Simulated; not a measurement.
According to r²SCAN in a plane-wave PAW code, SnS$_{2}$ in the CdI2 type structure (P-3m1) relaxes to a = 3.674 Å, c = 6.275 Å. Sn has 6 nearest neighbours from 2.58 Å (octahedral); S has 3 nearest neighbours from 2.58 Å (trigonal pyramidal). Its formation energy from the elements is -0.49 eV/atom, with no fitted shifts.

The Kohn–Sham gap is 1.89 eV (indirect).

Measured, for comparison: gap (eV) 2.18 [indirect; temperature not stated; as given in Joseph M. Gonzalez, Ivan I. Oleynik, Physical review. B. (2016), arXiv:1609.04381] against 1.89 (no spin–orbit coupling); a (Å) 3.646 [room temperature; as given in arXiv:1803.05430] against 3.674; c (Å) 5.893 [room temperature; as given in arXiv:1803.05430] against 6.275. The calculation is for a static lattice.

The cell was relaxed with r²SCAN under the symmetry of its start. A crystal of weakly bound layers computed without a dispersion correction: the cell and the soft elastic constants depend strongly on that. The references are the lowest solids computed at this level, not always the standard phases. Spin–orbit coupling is left out wherever it is not named.

Potentials: the earlier of the program's two PAW sets. The files were generated under PBE; for other functionals the program regenerates the frozen cores, and for LDA and PBEsol the local potential too.
